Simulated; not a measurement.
We consider PbCl₂ (Pnma, No. 62), described by PBEsol (PAW).

Settings: plane-wave cutoff 520 eV, 8×6×4 k mesh (along the axes of the cell as run), Fermi–Dirac smearing 0.01 eV, scalar-relativistic PAW data made under PBE.

Computed at the level's own relaxed cell.

Task: Give the computed Γ–Γ gap, bulk modulus B0 and band gap.

Result: 
- Γ–Γ gap = 4.12 eV
- bulk modulus B0 = 27.2 GPa
- band gap = 3.72 eV

Measured, for comparison: band gap 4.86 eV (temperature not stated, not corrected to a static lattice; as tabulated in Jishi et al. (2016), arXiv:1606.03425).

Note: the bulk modulus comes from volumes at which shape and atoms were relaxed.

Spin–orbit coupling is not included; with these elements it can move the gap by several tenths of an eV or more.

The program is an electronic-structure code.
